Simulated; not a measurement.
**AlSiH (triplet): correlated methods under varied settings at scale of all distances = 2.019**

What do other methods and options give for AlSiH (triplet) at this geometry, and how long do they take?

The runs use an electronic-structure code, Gaussian basis; the settings change from run to run.

9 further runs of the same task are left out: 2 for a mislabelled method, 5 that didn't finish, 2 set aside as unsound or not needed.

## Step 1: The system

The geometry derives from a PBE0/def2-TZVP stationary point (not a proven minimum). All distances are scaled together.

3 atoms, charge 0, spin multiplicity 3.

Atoms are counted from 1 here; the program's logs count them from 0.

No contacts short enough for the rule that draws bonds.

Geometry (Å):

```xyz
3

Si    0.0000    0.0000    4.2169
Al    0.0000    0.0000   -0.4944
H     0.0000    0.0000   -3.7225
```

## Step 2: CASCI(2,8)/6-31G

The input, in.yaml:

```yaml
crystal:
  periodic: [false, false, false]
  atoms:
    - {symbol: Si, position_ang: [0.000000, 0.000000, 4.216883]}
    - {symbol: Al, position_ang: [0.000000, 0.000000, -0.494386]}
    - {symbol: H, position_ang: [0.000000, 0.000000, -3.722497]}
basis:
  gaussian: {orbitals: 6-31G}
magnetization: {spin_polarized: false, initial_magnetization: 2}
correlation: {active_space: {window: {electrons: 2, orbitals: 8}, fixed_orbitals: true}}
accuracy: high
scf: {lower_state_search: full}
output: {forces: true}
```

The run is started by

```
$ dft run in.yaml --threads 1 --pin off --events-out ev --progress --plain --max-ram 2393MiB
```

The log of the run (excerpt; [...] marks lines left out):

```text
Functional definition: HF
  name "HF"
  cite "Fock, Z. Phys. 61, 126 (1930) doi:10.1007/BF01340294"
  parent pbe
[...]
546 factors; integrals over basis functions are off by at most 2.9e-9 eV
[...]
mean field -14453.32081998 eV, -531.1497433214 hartree, gradient 8.5e-9 eV, S^2 2.000000; 23 other end points of the search recorded, 0 dependent functions left out
reference -14453.32081998 eV, -531.1497433214 hartree; 15, 13 occupied and 13, 15 virtual orbitals, 546 factors
state -14453.32082903 eV, -531.1497436541 hartree
[...]
WARN: the results are in doubt because the space or a class takes a part of the degenerate orbitals at 7.5669 eV
Total energy: -14453.32082903 eV, -531.1497436541 hartree
Atom 0 at     0.000000     0.000000     4.216883 Å, force    -0.000000     0.000000    -0.032546 eV/Å
Atom 1 at     0.000000     0.000000    -0.494386 Å, force     0.000000     0.000000    -1.814307 eV/Å
Atom 2 at     0.000000     0.000000    -3.722497 Å, force     0.000000     0.000000     1.846853 eV/Å
Dipole moment:    -0.000000    -0.000000     1.168349 e Å
In doubt: the space or a class takes a part of the degenerate orbitals at 7.5669 eV
```

Run time: 1.9 s. Hardware: 1 thread of Arm Neoverse V1, shared host.

From the report: 12 determinants; active occupations 1.00, 1.00, 0.00, 0.00, 0.00, 0.00, 0.00, 0.00. With so small a space the active step adds no correlation: the energy is the mean field's. Mind the lines of doubt at the end of the log.

## Step 3: CCSDT/6-31G

The input, in.yaml:

```yaml
crystal:
  periodic: [false, false, false]
  atoms:
    - {symbol: Si, position_ang: [0.000000, 0.000000, 4.216883]}
    - {symbol: Al, position_ang: [0.000000, 0.000000, -0.494386]}
    - {symbol: H, position_ang: [0.000000, 0.000000, -3.722497]}
basis:
  gaussian: {orbitals: 6-31G}
magnetization: {spin_polarized: true, initial_magnetization: 2}
hamiltonian: {xc: {name: PBE0}}
correlation: {method: ccsdt, electrons: outside_noble_gas}
scf: {lower_state_search: off}
```

Same command.

The log of the run (excerpt; [...] marks lines left out):

```text
Functional definition: PBE0
  name "PBE0"
  cite "Adamo & Barone, J. Chem. Phys. 110, 6158 (1999) doi:10.1063/1.478522"
  cite "Perdew, Burke & Ernzerhof, Phys. Rev. Lett. 77, 3865 (1996) doi:10.1103/PhysRevLett.77.3865"
  parent pbe
[...]
533 factors; integrals over basis functions are off by at most 1.1e-7 eV
[...]
mean field -14475.78673426 eV, -531.9753504436 hartree, gradient 2.0e-6 eV, S^2 2.479700; 0 other end points of the search recorded, 0 dependent functions left out
10 core orbitals not correlated: weight in the atoms' cores, before any rotation towards them, 1.000 or more for the frozen orbitals, at most 0.000 for the correlated occupied ones
reference -14453.92575067 eV, -531.1719741145 hartree; 5, 3 occupied and 13, 15 virtual orbitals, 533 factors
second order -1.13616942 eV of doubles, -0.14784303 eV of singles
cycle   1  -1.69341441 eV  change   -4.1e-1 eV  update   7.9e-2
[...]
cycle  45  -2.20705491 eV  change   -4.3e-7 eV  update   3.9e-7
Total energy: -14456.13280558 eV, -531.2530818863 hartree
Checks for a lower state left out: stability, starts, cluster_reference, orbital_swaps, neighbouring_geometries, increment
```

It took 2.3 s on 1 thread of Arm Neoverse V1, shared host.

From the report: ⟨S²⟩ of the determinant 2.480 (pure triplet: 2.00); correlation -2.2071 eV; T1 0.074; largest double amplitude 0.28. The orbitals are Kohn-Sham ones, so correlation energy and T1 don't compare with those on Hartree-Fock orbitals.

## Step 4: MP2 on ROHF/6-31G

The input, in.yaml:

```yaml
crystal:
  periodic: [false, false, false]
  atoms:
    - {symbol: Si, position_ang: [0.000000, 0.000000, 4.216883]}
    - {symbol: Al, position_ang: [0.000000, 0.000000, -0.494386]}
    - {symbol: H, position_ang: [0.000000, 0.000000, -3.722497]}
basis:
  gaussian: {orbitals: 6-31G}
magnetization: {spin_polarized: false, initial_magnetization: 2}
correlation: {method: mp2, electrons: all}
```

Launched as before.

The log of the run (excerpt; [...] marks lines left out):

```text
Functional definition: HF
  name "HF"
  cite "Fock, Z. Phys. 61, 126 (1930) doi:10.1007/BF01340294"
  parent pbe
[...]
311 factors; integrals over basis functions are off by at most 1.9e-4 eV
[...]
mean field -14453.32080122 eV, -531.1497426321 hartree, gradient 1.8e-6 eV, S^2 2.000000; 16 other end points of the search recorded, 0 dependent functions left out
[...]
unrestricted determinant -14454.37314007 eV, -531.1884153716 hartree, S^2 2.8606
reference -14453.32080122 eV, -531.1497426321 hartree; 15, 13 occupied and 13, 15 virtual orbitals, 311 factors
second order -1.80908319 eV of doubles, -0.00230739 eV of singles
Total energy: -14455.13219180 eV, -531.2163100080 hartree
```

Run time: 0.96 s. Hardware: 1 thread of Arm Neoverse V1, shared host.

## Step 5: NEVPT4(SD)(4,5)/cc-pVDZ

in.yaml: that of step 4 with these lines changed.

```diff
@@ -7,4 +7,4 @@
 basis:
-  gaussian: {orbitals: 6-31G}
+  gaussian: {orbitals: cc-pVDZ}
 magnetization: {spin_polarized: false, initial_magnetization: 2}
-correlation: {method: mp2, electrons: all}
+correlation: {method: fic_nevpt4_sd, electrons: outside_noble_gas, active_space: {window: {electrons: 4, orbitals: 5}, states: [{multiplicity: 3, weights: [1, 1, 1]}, {multiplicity: 5, weights: [1]}]}}
```

The command is unchanged.

The log of the run (excerpt; [...] marks lines left out):

```text
Functional definition: HF
  name "HF"
  cite "Fock, Z. Phys. 61, 126 (1930) doi:10.1007/BF01340294"
  parent pbe
[...]
726 factors; integrals over basis functions are off by at most 1.2e-7 eV
[...]
mean field -14454.44492650 eV, -531.1910534740 hartree, gradient 2.0e-6 eV, S^2 2.000000; 11 other end points of the search recorded, 0 dependent functions left out
reference -14454.44492650 eV, -531.1910534740 hartree; 15, 13 occupied and 26, 28 virtual orbitals, 726 factors
state -14455.70860916 eV, -531.2374929556 hartree
state -14455.62217374 eV, -531.2343165123 hartree
state -14455.62217374 eV, -531.2343165123 hartree
state -14455.70860916 eV, -531.2374929556 hartree; corrected -14458.97121207 eV, -531.3573914009 hartree
state -14455.62217374 eV, -531.2343165123 hartree; corrected -14458.90446572 eV, -531.3549385178 hartree
[...]
state -14455.13760507 eV, -531.2165089420 hartree; corrected -14458.38654370 eV, -531.3359052345 hartree
state -14455.09916686 eV, -531.2150963641 hartree; corrected -14458.34792981 eV, -531.3344862001 hartree
state -14454.11830544 eV, -531.1790503717 hartree; corrected -14457.38807447 eV, -531.2992121672 hartree
state -14455.14556652 eV, -531.2168015199 hartree
state -14455.14556652 eV, -531.2168015199 hartree; corrected -14458.39296565 eV, -531.3361412369 hartree
state -14455.70860916 eV, -531.2374929556 hartree; corrected -14458.97121207 eV, -531.3573914009 hartree
state -14455.62217374 eV, -531.2343165123 hartree; corrected -14458.90446572 eV, -531.3549385178 hartree
state -14455.62217374 eV, -531.2343165123 hartree; corrected -14458.90446572 eV, -531.3549385178 hartree
state -14454.87233668 eV, -531.2067605087 hartree; corrected -14458.28879720 eV, -531.3323131170 hartree
[...]
the orbitals are reached from a further start. From the first start the search ends at -14454.87516082 eV, -531.2068642938 hartree
Total energy: -14458.76723518 eV, -531.3498953884 hartree
```

It took 13 s on 1 thread of Arm Neoverse V1, shared host.

From the report: 24 determinants; active occupations (of the averaged states) 1.49, 0.75, 0.75, 0.61, 0.40.

## Step 6: CCSD/def2-SVP

The input, in.yaml:

```yaml
crystal:
  periodic: [false, false, false]
  atoms:
    - {symbol: Si, position_ang: [0.000000, 0.000000, 4.216883]}
    - {symbol: Al, position_ang: [0.000000, 0.000000, -0.494386]}
    - {symbol: H, position_ang: [0.000000, 0.000000, -3.722497]}
basis:
  gaussian: {orbitals: def2-SVP}
magnetization: {spin_polarized: false, initial_magnetization: 2}
hamiltonian: {xc: {name: PBE}}
correlation: {method: ccsd, electrons: all}
scf: {lower_state_search: full}
```

The command is unchanged.

The log of the run (excerpt; [...] marks lines left out):

```text
Functional definition: PBE
  name "PBE"
  cite "Perdew, Burke & Ernzerhof, Phys. Rev. Lett. 77, 3865 (1996) doi:10.1103/PhysRevLett.77.3865"
  parent pbe
[...]
379 factors; integrals over basis functions are off by at most 1.9e-4 eV
[...]
mean field -14470.78021963 eV, -531.7913644243 hartree, gradient 9.9e-7 eV, S^2 2.000000; 16 other end points of the search recorded, 0 dependent functions left out
[...]
unrestricted determinant -14450.59587874 eV, -531.0496035782 hartree, S^2 2.8828
reference -14448.71112231 eV, -530.9803400566 hartree; 15, 13 occupied and 26, 28 virtual orbitals, 379 factors
second order -3.73157831 eV of doubles, -0.69149173 eV of singles
cycle   1  -4.65707064 eV  change   -5.8e-1 eV  update   1.5e-1
[...]
cycle  31  -5.42013825 eV  change   -2.3e-5 eV  update   2.2e-5
WARN: these amplitudes may be one of several solutions (largest doubles amplitude 0.22, level shift 1.15 eV)
Total energy: -14454.13126055 eV, -531.1795264633 hartree
```

It took 21 s on 1 thread of Arm Neoverse V1, shared host.

From the report: correlation -5.4201 eV; T1 0.064; largest double amplitude 0.22. The orbitals are Kohn-Sham ones, so correlation energy and T1 don't compare with those on Hartree-Fock orbitals. The report flags that the cluster equations may have other roots.

## Step 7: All runs side by side

Where basis and cores are those of an earlier FCI/6-31G run (-14456.2762 eV), and the state is the same kind, the miss against it is given. † marks a result that the program doubts.

```csv
level,correlated,functions,energy (eV),from FCI (meV),time
"CASCI(2,8)/6-31G †",,28,-14453.3208,2955.4,1.9 s
CCSDT/6-31G (on PBE0 orbitals),outside noble gas,28,-14456.1328,143.4,2.3 s
MP2 on ROHF/6-31G,all,28,-14455.1322,,0.96 s
"NEVPT4(SD)(4,5)/cc-pVDZ (mean of several states)",outside noble gas,41,-14458.7672,,13 s
CCSD/def2-SVP (on PBE orbitals) †,all,41,-14454.1313,,21 s
```

## Step 8: What came out

```
quantity                                    value
    runs                                        5
quickest                MP2 on ROHF/6-31G, 0.96 s
 slowest  CCSD/def2-SVP (on PBE orbitals) †, 21 s
```

In words: Total energies in different bases, with other cores or another treatment of relativity can't be set against each other. CCSD/def2-SVP (on PBE orbitals) † took 21 times as long as MP2 on ROHF/6-31G; the jobs differ in more than the method. Hartree-Fock, CASSCF and CASCI lack dynamic correlation by design. Cores frozen from Kohn-Sham orbitals shift the total energy.
